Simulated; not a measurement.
PbF2, first-principles data

PbF2:
```
PbF2
1.0
    0.00000     2.97616     2.97616
    2.97616     0.00000     2.97616
    2.97616     2.97616     0.00000
Pb F
1 2
Cartesian
  0.00000   0.00000   0.00000
  1.48808   1.48808   1.48808
  4.46424   4.46424   4.46424
```

Space group Fm-3m (No. 225), fluorite; conventional cell a = b = c = 5.9523 Å, α = β = γ = 90.00°.

Method: plane-wave PAW HSE06. Geometry: relaxed at this level of theory. Other levels are named where they apply.

**Cell and energy**

* **Volume per atom**: 17.57 Å³
* **Density**: 7.72 g/cm³

**Electronic structure**

- Band gap: 5.74 eV (indirect)
- Valence-band maximum: at W
- Conduction-band minimum: at X (3 equivalent valleys)
- Smallest direct gap on the standard path: 5.87 eV
- Gap with spin–orbit coupling: 5.35 eV (at the special points and the edges found without it)

**Mechanics**

- Bulk modulus (Birch–Murnaghan fit): 71.4 GPa
- Pressure derivative B′: 4.7

**Charges**

- Bader charges = Pb +1.66, F -0.83 e

Measured values beside these (the calculation is for a static lattice, so differences also hold thermal and zero-point effects unless the basis says static lattice):

| quantity | measured | HSE06 | basis and source |
|---|---|---|---|
| a (Å) | 5.940 | 5.952 | temperature not stated; as given in E. Cadelano, G. Cappellini, The European Physical Journal B (2011), arXiv:1107.5962 |
| B₀ (GPa) | 64.0 | 71.4 | temperature not stated; as given in E. Cadelano, G. Cappellini, The European Physical Journal B (2011), arXiv:1107.5962 |

The cell was relaxed with HSE06 under the symmetry of its start. The hybrid was solved on a coarse mesh, the path and, where they were found, the r²SCAN edge points; its band edges are the extreme levels among these. Spin–orbit coupling is left out wherever it is not named.

Potentials: the later of the program's two PAW sets.
